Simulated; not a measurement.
An input meant for AlH2(OMe) (CH5AlO) (charge 0, triplet).

```yaml
crystal:
  periodic: [false, false, false]
  atoms:
    - {symbol: Al, position_ang: [0.682554, 1.303874, 0.825374]}
    - {symbol: H, position_ang: [2.209324, 1.224496, 1.229969]}
    - {symbol: H, position_ang: [-0.232274, 2.551203, 1.154376]}
    - {symbol: O, position_ang: [0.009232, 0.019168, 0.022609]}
    - {symbol: C, position_ang: [-0.549626, -1.050336, -0.666036]}
    - {symbol: H, position_ang: [-1.330179, -0.705532, -1.353695]}
    - {symbol: H, position_ang: [-1.002153, -1.761020, 0.033831]}
    - {symbol: H, position_ang: [0.213122, -1.581854, -1.246429]}
basis:
  gaussian: {orbitals: aug-cc-pVDZ, final_grid: {core_spheres: 1, valence_spheres: 1, degree: 5}}
magnetization: {spin_polarized: true, initial_magnetization: 2}
hamiltonian: {xc: {name: wB97M-V}}
scf: {omitted_lower_state_checks: [starts]}
output: {forces: true}
```

```sh
$ dft run in.yaml --threads 4 --pin off --events-out ev --progress --plain --max-ram 3916MiB
```

Output, abridged:

```
Functional definition: wB97M-V
  name "wB97M-V"
  cite "Mardirossian & Head-Gordon, J. Chem. Phys. 144, 214110 (2016) doi:10.1063/1.4952647"
  cite "Becke, J. Chem. Phys. 107, 8554 (1997) doi:10.1063/1.475007"
  cite "Vydrov & Van Voorhis, J. Chem. Phys. 133, 244103 (2010) doi:10.1063/1.3521275"
  # Of w^i u^j: cxij and so on, Table III.
  parameter omega = 0.3/bohr
  parameter cx = 0.15
  parameter cx01 = 1.007
  parameter cx10 = 0.259
  parameter css00 = 0.443
  parameter css04 = -1.437
  parameter css10 = -4.535
  parameter css20 = -3.390
  parameter css43 = 4.278
  parameter cos00 = 1.000
  parameter cos10 = 1.358
  parameter cos20 = 2.924
  parameter cos21 = -8.812
  parameter cos60 = -1.390
  parameter cos61 = 9.142
  parameter b = 6.0
  parameter c = 0.01
  gx(w, u) = 1 - cx + cx01*u + cx10*w
  gss(w, u) = css00 + css04*u^4 + css10*w + css20*w^2 + css43*w^4*u^3
  gos(w, u) = cos00 + cos10*w + (cos20 + cos21*u)*w^2 + (cos60 + cos61*u)*w^6
  exchange = spin_sum(e_x_unif_sr(omega)*gx(b97_w, b97_u_x)) + cx*exact_x_sr(omega) + exact_x_lr(omega)
  correlation = spin_sum(e_c_pw_mod_same_spin*gss(b97_w, b97_u_same))
      + integral(e_c_pw_mod_opposite_spin*gos(b97_w_opposite, b97_u_opposite)) + vv10(b, c)
these checks for a lower state are left out or cut short: starts
1147 factors; integrals over basis functions are off by at most 5.1e-4 eV
488 factors; integrals over basis functions are off by at most 8.0e-6 eV
mean field evaluation 1: about -9744.9444 eV, gradient 4.3e1 eV
mean field evaluation 2: about -9719.5357 eV, gradient 8.8e1 eV
mean field evaluation 4: about -9754.4364 eV, gradient 5.1e0 eV
mean field evaluation 8: about -9732.9018 eV, gradient 2.2e1 eV
mean field evaluation 16: about -9734.8845 eV, gradient 5.2e-1 eV
mean field -9735.74936610 eV, -357.7821900762 hartree, gradient 2.3e-5 eV, S^2 2.012450; 0 other end points of the search recorded, 0 dependent functions left out
the calculation of the forces begins
reference -9735.74959599 eV, -357.7821985245 hartree; 17, 15 occupied and 101, 103 virtual orbitals, 1147 factors
Total energy: -9735.74959599 eV, -357.7821985245 hartree
Atom 0 at     0.682554     1.303874     0.825374 Å, force    -0.773801    -1.398957    -1.173106 eV/Å
Atom 1 at     2.209324     1.224496     1.229969 Å, force     0.368244    -0.315034    -0.081799 eV/Å
Atom 2 at    -0.232274     2.551203     1.154376 Å, force    -0.465114     0.139623    -0.120121 eV/Å
Atom 3 at     0.009232     0.019168     0.022609 Å, force    -2.351494    -4.692625    -2.561616 eV/Å
Atom 4 at    -0.549626    -1.050336    -0.666036 Å, force     1.375290     2.405120     2.274826 eV/Å
Atom 5 at    -1.330179    -0.705532    -1.353695 Å, force     1.868531    -0.063634     1.783494 eV/Å
Atom 6 at    -1.002153    -1.761020     0.033831 Å, force     1.313441     2.161077    -1.738762 eV/Å
Atom 7 at     0.213122    -1.581854    -1.246429 Å, force    -1.335097     1.764430     1.617084 eV/Å
Dipole moment:    -0.414165    -0.797605    -0.498644 e Å
Checks for a lower state left out: starts
```

In this input the integration grid is far too coarse. The calculation finished and met its thresholds. The result belongs to that input, not to the species as meant.

Cost: the run behind this (8 atoms in its input) needed 4.5 s on 4 threads of Intel Xeon 6975P-C. The host was shared, and the program was a development build.
